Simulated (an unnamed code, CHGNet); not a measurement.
# How well does each level of theory give the enthalpy of formation of zinc-blende InSb?

Reference value: -0.16 eV/atom (measured, 298 K, no zero-point or thermal correction; as tabulated in Zhang et al. (2018), doi:10.1038/s41524-018-0065-z).

```json
[
 {"level (code)": "CHGNet-r²SCAN (CHGNet)", "value (eV/atom)": "-0.250", "difference (eV/atom)": "-0.090"},
 {"level (code)": "LDA (unnamed code)", "value (eV/atom)": "-0.087", "difference (eV/atom)": "+0.073"},
 {"level (code)": "PBE (unnamed code)", "value (eV/atom)": "-0.126", "difference (eV/atom)": "+0.034"},
 {"level (code)": "PBEsol (unnamed code)", "value (eV/atom)": "-0.078", "difference (eV/atom)": "+0.082"},
 {"level (code)": "PBE-D3(BJ) (unnamed code)", "value (eV/atom)": "-0.043", "difference (eV/atom)": "+0.117"},
 {"level (code)": "PBE-D4 (unnamed code)", "value (eV/atom)": "-0.041", "difference (eV/atom)": "+0.119"},
 {"level (code)": "r²SCAN-D4 (unnamed code)", "value (eV/atom)": "-0.225", "difference (eV/atom)": "-0.065"},
 {"level (code)": "r²SCAN+rVV10 (unnamed code)", "value (eV/atom)": "-0.202", "difference (eV/atom)": "-0.042"},
 {"level (code)": "HSE06 (unnamed code)", "value (eV/atom)": "-0.225", "difference (eV/atom)": "-0.065"}
]
```

Nearest, and too close to rank with a margin of 0.030 eV/atom (twice that across the reference) picked here for doubts on the reference and the settings, and for temperature and zero-point motion: PBE (+0.034 eV/atom), r²SCAN+rVV10 (-0.042 eV/atom), r²SCAN-D4 (-0.065 eV/atom), HSE06 (-0.065 eV/atom), CHGNet-r²SCAN (-0.090 eV/atom). Farthest off: PBE-D3(BJ) (+0.117 eV/atom), PBE-D4 (+0.119 eV/atom). Within 0.05 eV/atom: PBE, r²SCAN+rVV10.

The reference has no zero-point or thermal correction, while the calculations are for a static lattice, so the differences are not the levels' errors alone.  Density-functional levels without +SOC have no spin–orbit coupling, which shifts binding energies of heavy elements. HSE06: hybrids on metals are sensitive to the k mesh and can open a false gap. Each level is taken at its own relaxed cell. The unnamed code's density-functional and Hartree–Fock values are scalar-relativistic unless marked +SOC, with PAW data made under PBE.

Machine-learned potentials (CHGNet-r²SCAN) are trained on DFT data, which may include these solids.

Differences are worked out from the printed values.

The unnamed code is a program for electronic structure.
